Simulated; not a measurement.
# H₃O+ (singlet): the correlation ladder at distance O1–H4 = 1.182 Å, 6-31G

How much of the correlation energy of H₃O+ (singlet) does each wave-function method recover here?

Method: 6-31G, core rule «outside noble gas», up to 1 orbitals frozen; program: unnamed code, Gaussian basis.

Plan: UHF; CCSD(T) on RHF; BCCD(T) on RHF; CISD; CCSDT(Q) on RHF; CISDTQ; CCSDTQ on RHF; CASSCF and MRCISD+Q, 2 electrons in 2 orbitals; CASSCF and NEVPT2, 2 electrons in 2 orbitals; CASSCF and MRCISD+Q, 8 electrons in 7 orbitals; CASSCF and NEVPT2, 8 electrons in 7 orbitals; Full CI.

22 further runs of the same task are left out: 2 for a known fault of the program, 11 that didn't finish, 9 set aside as unsound or not needed.

### Step 1. The geometry

The geometry derives from a PBE0/def2-TZVP stationary point (not a proven minimum). One bond is set to the value named and the two fragments are kept rigid.

4 atoms, charge 1, spin multiplicity 1.

Atoms are counted from 1 here; the program's logs count them from 0.

Bond lengths: O1–H2 0.978 Å, O1–H3 0.978 Å, O1–H4 1.182 Å. Angles: H2–O1–H3 113.0°, H2–O1–H4 113.0°, H3–O1–H4 113.0°.

Coordinates:

```
atom     x (Å)     y (Å)     z (Å)
  O1   0.00524   0.00897  -0.04484
  H2   0.94611   0.02324   0.22239
  H3  -0.47847   0.81849   0.21508
  H4  -0.55076  -0.98409   0.27425
```

In the tables R marks a restricted determinant and U an unrestricted one; 'valence' is the active space of 8 electrons in 7 orbitals; 'pair' is the active space of 2 electrons in 2 orbitals; energies count from the table's Hartree-Fock row.

### Step 2. UHF

in.yaml

```yaml
crystal:
  periodic: [false, false, false]
  atoms:
    - {symbol: O, position_ang: [0.005236, 0.008968, -0.044838]}
    - {symbol: H, position_ang: [0.946110, 0.023241, 0.222390]}
    - {symbol: H, position_ang: [-0.478466, 0.818493, 0.215085]}
    - {symbol: H, position_ang: [-0.550764, -0.984092, 0.274253]}
basis:
  gaussian: {orbitals: 6-31G}
total_charge: 1
magnetization: {spin_polarized: true, initial_magnetization: 0}
hamiltonian: {xc: hf}
output: {orbitals: {seedname: orbitals}}
```

Started as:

```sh
$ dft run in.yaml --threads 1 --pin off --events-out ev --progress --plain --max-ram 2393MiB
```

Output:

```text
Functional definition: HF
  name "HF"
  cite "Fock, Z. Phys. 61, 126 (1930) doi:10.1007/BF01340294"
  parent pbe
  exchange = exact_x
  correlation = 0
171 factors; integrals over basis functions are off by at most 2.6e-4 eV
mean field evaluation 1: about -2069.1640 eV, gradient 4.0e1 eV
mean field evaluation 2: about -2069.1632 eV, gradient 4.0e1 eV
mean field evaluation 4: about -2074.6361 eV, gradient 9.8e-1 eV
mean field evaluation 8: about -2074.6456 eV, gradient 2.2e-3 eV
mean field -2074.64559236 eV, -76.2418192741 hartree, gradient 4.0e-5 eV, S^2 0.000000; 0 other end points of the search recorded, 0 dependent functions left out
reference -2074.64559236 eV, -76.2418192741 hartree; 5, 5 occupied and 10, 10 virtual orbitals, 171 factors
Total energy: -2074.64559236 eV, -76.2418192741 hartree
```

Wall time 0.06 s (1 thread of Arm Neoverse V1, shared host).

From the report: ⟨S²⟩ of the determinant 0.000 (pure singlet: 0.00).

The unrestricted search falls back on the restricted solution.

### Step 3. CCSD(T) on RHF

Changes to in.yaml since step 2:

```diff
@@ -10,4 +10,4 @@
 total_charge: 1
-magnetization: {spin_polarized: true, initial_magnetization: 0}
-hamiltonian: {xc: hf}
-output: {orbitals: {seedname: orbitals}}
+magnetization: {spin_polarized: false}
+correlation: {method: ccsd_t, electrons: outside_noble_gas}
+output: {forces: true}
```

Launched as before.

Output (excerpt; [...] marks lines left out):

```text
Functional definition: HF
  name "HF"
  cite "Fock, Z. Phys. 61, 126 (1930) doi:10.1007/BF01340294"
  parent pbe
[...]
171 factors; integrals over basis functions are off by at most 2.6e-4 eV
[...]
mean field -2074.64559236 eV, -76.2418192741 hartree, gradient 8.7e-7 eV, S^2 0.000000; 0 other end points of the search recorded, 0 dependent functions left out
1 core orbitals not correlated: weight in the atoms' cores, before any rotation towards them, 1.000 or more for the frozen orbitals, at most 0.000 for the correlated occupied ones
reference -2074.64559236 eV, -76.2418192741 hartree; 4, 4 occupied and 10, 10 virtual orbitals, 171 factors
second order -3.70149416 eV of doubles, -0.00000000 eV of singles
cycle   1  -3.76192860 eV  change   -6.0e-2 eV  update   4.1e-2
[...]
cycle   8  -3.91435395 eV  change   -6.5e-6 eV  update   4.9e-6
perturbative correction -0.03489261 eV, -0.0012822798 hartree
[...]
Total energy: -2078.59483892 eV, -76.3869514083 hartree
Atom 0 at     0.005236     0.008968    -0.044838 Å, force    -2.260044    -4.031991     1.800759 eV/Å
Atom 1 at     0.946110     0.023241     0.222390 Å, force     0.599547    -0.158210    -0.181157 eV/Å
Atom 2 at    -0.478466     0.818493     0.215085 Å, force    -0.447888     0.426507    -0.186528 eV/Å
Atom 3 at    -0.550764    -0.984092     0.274253 Å, force     2.108385     3.763694    -1.433075 eV/Å
Dipole moment:    -0.049595    -0.084975     0.420888 e Å
```

It took 0.15 s on 1 thread of Arm Neoverse V1, shared host.

From the report: correlation -3.9492 eV; T1 0.010; largest double amplitude 0.04.

### Step 4. BCCD(T) on RHF

Changes to in.yaml since step 3:

```diff
@@ -11,3 +11,2 @@
 magnetization: {spin_polarized: false}
-correlation: {method: ccsd_t, electrons: outside_noble_gas}
-output: {forces: true}
+correlation: {method: bccd_t, electrons: outside_noble_gas}
```

Launched as before.

Output (excerpt; [...] marks lines left out):

```text
Functional definition: HF
  name "HF"
  cite "Fock, Z. Phys. 61, 126 (1930) doi:10.1007/BF01340294"
  parent pbe
[...]
171 factors; integrals over basis functions are off by at most 2.6e-4 eV
[...]
mean field -2074.64559236 eV, -76.2418192741 hartree, gradient 8.7e-7 eV, S^2 0.000000; 0 other end points of the search recorded, 0 dependent functions left out
1 core orbitals not correlated: weight in the atoms' cores, before any rotation towards them, 1.000 or more for the frozen orbitals, at most 0.000 for the correlated occupied ones
reference -2074.64559236 eV, -76.2418192741 hartree; 4, 4 occupied and 10, 10 virtual orbitals, 171 factors
second order -3.70149416 eV of doubles, -0.00000000 eV of singles
cycle   1  -3.76646577 eV  change   -6.5e-2 eV  update   4.1e-2
[...]
cycle   9  -3.90955376 eV  change   -6.8e-7 eV  update   1.8e-6
perturbative correction -0.03957609 eV, -0.0014543946 hartree
Total energy: -2078.59472222 eV, -76.3869471193 hartree
```

Run time: 0.15 s. Hardware: 1 thread of Arm Neoverse V1, shared host.

From the report: correlation -3.9491 eV; largest double amplitude 0.04.

### Step 5. CISD

Changes to in.yaml since step 4:

```diff
@@ -10,3 +10,2 @@
 total_charge: 1
-magnetization: {spin_polarized: false}
-correlation: {method: bccd_t, electrons: outside_noble_gas}
+correlation: {active_space: {ras: {orbitals: [4, 0, 10], electrons: 8, max_holes: 2, max_particles: 2}, fixed_orbitals: true}}
```

The command is unchanged.

Output:

```text
Functional definition: HF
  name "HF"
  cite "Fock, Z. Phys. 61, 126 (1930) doi:10.1007/BF01340294"
  parent pbe
  exchange = exact_x
  correlation = 0
171 factors; integrals over basis functions are off by at most 2.6e-4 eV
mean field evaluation 1: about -2069.1640 eV, gradient 5.6e1 eV
mean field evaluation 2: about -2069.1632 eV, gradient 5.6e1 eV
mean field evaluation 4: about -2074.6361 eV, gradient 1.4e0 eV
mean field evaluation 8: about -2074.6456 eV, gradient 3.2e-3 eV
mean field -2074.64559236 eV, -76.2418192741 hartree, gradient 8.7e-7 eV, S^2 0.000000; 0 other end points of the search recorded, 0 dependent functions left out
reference -2074.64559236 eV, -76.2418192741 hartree; 5, 5 occupied and 10, 10 virtual orbitals, 171 factors
state -2078.39574319 eV, -76.3796347750 hartree
Total energy: -2078.39574319 eV, -76.3796347750 hartree
```

It took 0.18 s on 1 thread of Arm Neoverse V1, shared host.

From the report: 1,151 determinants.

### Step 6. CCSDT(Q) on RHF

Changes to in.yaml since step 5:

```diff
@@ -10,2 +10,3 @@
 total_charge: 1
-correlation: {active_space: {ras: {orbitals: [4, 0, 10], electrons: 8, max_holes: 2, max_particles: 2}, fixed_orbitals: true}}
+magnetization: {spin_polarized: false}
+correlation: {method: ccsdt_q, electrons: outside_noble_gas}
```

The command is unchanged.

Output (excerpt; [...] marks lines left out):

```text
Functional definition: HF
  name "HF"
  cite "Fock, Z. Phys. 61, 126 (1930) doi:10.1007/BF01340294"
  parent pbe
[...]
280 factors; integrals over basis functions are off by at most 2.2e-8 eV
[...]
mean field -2074.64559481 eV, -76.2418193638 hartree, gradient 8.7e-7 eV, S^2 0.000000; 0 other end points of the search recorded, 0 dependent functions left out
1 core orbitals not correlated: weight in the atoms' cores, before any rotation towards them, 1.000 or more for the frozen orbitals, at most 0.000 for the correlated occupied ones
reference -2074.64559481 eV, -76.2418193638 hartree; 4, 4 occupied and 10, 10 virtual orbitals, 280 factors
second order -3.70158903 eV of doubles, -0.00000000 eV of singles
cycle   1  -3.76199022 eV  change   -6.0e-2 eV  update   4.4e-2
[...]
cycle  11  -3.95257185 eV  change   -5.9e-7 eV  update   5.0e-7
perturbative correction -0.01349986 eV, -0.0004961108 hartree
Total energy: -2078.61166651 eV, -76.3875698108 hartree
```

Run time: 0.36 s. Hardware: 1 thread of Arm Neoverse V1, shared host.

From the report: correlation -3.9661 eV; T1 0.009; largest double amplitude 0.05.

### Step 7. CISDTQ

Changes to in.yaml since step 6:

```diff
@@ -10,3 +10,2 @@
 total_charge: 1
-magnetization: {spin_polarized: false}
-correlation: {method: ccsdt_q, electrons: outside_noble_gas}
+correlation: {active_space: {ras: {orbitals: [4, 0, 10], electrons: 8, max_holes: 4, max_particles: 4}, fixed_orbitals: true}}
```

The command is unchanged.

Output:

```text
Functional definition: HF
  name "HF"
  cite "Fock, Z. Phys. 61, 126 (1930) doi:10.1007/BF01340294"
  parent pbe
  exchange = exact_x
  correlation = 0
171 factors; integrals over basis functions are off by at most 2.6e-4 eV
mean field evaluation 1: about -2069.1640 eV, gradient 5.6e1 eV
mean field evaluation 2: about -2069.1632 eV, gradient 5.6e1 eV
mean field evaluation 4: about -2074.6361 eV, gradient 1.4e0 eV
mean field evaluation 8: about -2074.6456 eV, gradient 3.2e-3 eV
mean field -2074.64559236 eV, -76.2418192741 hartree, gradient 8.7e-7 eV, S^2 0.000000; 0 other end points of the search recorded, 0 dependent functions left out
reference -2074.64559236 eV, -76.2418192741 hartree; 5, 5 occupied and 10, 10 virtual orbitals, 171 factors
state -2078.60508291 eV, -76.3873278678 hartree
Total energy: -2078.60508291 eV, -76.3873278678 hartree
```

Run time: 0.45 s. Hardware: 1 thread of Arm Neoverse V1, shared host.

From the report: 68,449 determinants.

### Step 8. CCSDTQ on RHF

Changes to in.yaml since step 7:

```diff
@@ -10,2 +10,3 @@
 total_charge: 1
-correlation: {active_space: {ras: {orbitals: [4, 0, 10], electrons: 8, max_holes: 4, max_particles: 4}, fixed_orbitals: true}}
+magnetization: {spin_polarized: false}
+correlation: {method: ccsdtq, electrons: outside_noble_gas}
```

Launched as before.

Output (excerpt; [...] marks lines left out):

```text
Functional definition: HF
  name "HF"
  cite "Fock, Z. Phys. 61, 126 (1930) doi:10.1007/BF01340294"
  parent pbe
[...]
280 factors; integrals over basis functions are off by at most 2.2e-8 eV
[...]
mean field -2074.64559481 eV, -76.2418193638 hartree, gradient 8.7e-7 eV, S^2 0.000000; 0 other end points of the search recorded, 0 dependent functions left out
1 core orbitals not correlated: weight in the atoms' cores, before any rotation towards them, 1.000 or more for the frozen orbitals, at most 0.000 for the correlated occupied ones
reference -2074.64559481 eV, -76.2418193638 hartree; 4, 4 occupied and 10, 10 virtual orbitals, 280 factors
second order -3.70158903 eV of doubles, -0.00000000 eV of singles
cycle   1  -3.76198968 eV  change   -6.0e-2 eV  update   4.4e-2
[...]
cycle  11  -3.96514136 eV  change   -3.3e-7 eV  update   8.1e-7
Total energy: -2078.61073616 eV, -76.3875356210 hartree
```

It took 1.5 s on 1 thread of Arm Neoverse V1, shared host.

From the report: correlation -3.9651 eV; T1 0.009; largest double amplitude 0.05.

### Step 9. CASSCF and MRCISD+Q, 2 electrons in 2 orbitals

Changes to in.yaml since step 8:

```diff
@@ -10,3 +10,2 @@
 total_charge: 1
-magnetization: {spin_polarized: false}
-correlation: {method: ccsdtq, electrons: outside_noble_gas}
+correlation: {method: fic_mrcisd_q, electrons: outside_noble_gas, active_space: {window: {electrons: 2, orbitals: 2}}}
```

Same command.

Output (excerpt; [...] marks lines left out):

```text
Functional definition: HF
  name "HF"
  cite "Fock, Z. Phys. 61, 126 (1930) doi:10.1007/BF01340294"
  parent pbe
[...]
171 factors; integrals over basis functions are off by at most 2.6e-4 eV
[...]
mean field -2074.64559236 eV, -76.2418192741 hartree, gradient 8.7e-7 eV, S^2 0.000000; 0 other end points of the search recorded, 0 dependent functions left out
reference -2074.64559236 eV, -76.2418192741 hartree; 5, 5 occupied and 10, 10 virtual orbitals, 171 factors
state -2075.32858001 eV, -76.2669186072 hartree
contracted CI cycle   1: correlation 0.00000000 eV, 0.0000000000 hartree, residual 1.74e1 eV
contracted CI cycle   2: correlation -2.98358941 eV, -0.1096448886 hartree, residual 3.23e0 eV
contracted CI cycle   3: correlation -3.12271670 eV, -0.1147577221 hartree, residual 7.96e-1 eV
contracted CI cycle   4: correlation -3.13107301 eV, -0.1150648107 hartree, residual 1.72e-1 eV
contracted CI cycle   5: correlation -3.13148719 eV, -0.1150800317 hartree, residual 4.57e-2 eV
contracted CI cycle   6: correlation -3.13152012 eV, -0.1150812417 hartree, residual 1.56e-2 eV
contracted CI cycle   7: correlation -3.13152450 eV, -0.1150814026 hartree, residual 6.25e-3 eV
contracted CI cycle   8: correlation -3.13152525 eV, -0.1150814302 hartree, residual 2.48e-3 eV
contracted CI cycle   9: correlation -3.13152536 eV, -0.1150814344 hartree, residual 8.97e-4 eV
state -2075.32858001 eV, -76.2669186072 hartree; corrected -2078.57409218 eV, -76.3861889796 hartree
Total energy: -2078.57409218 eV, -76.3861889796 hartree
```

Run time: 0.21 s. Hardware: 1 thread of Arm Neoverse V1, shared host.

From the report: 4 determinants; active occupations 1.97, 0.03.

(Part 1 of 2 ends here.)
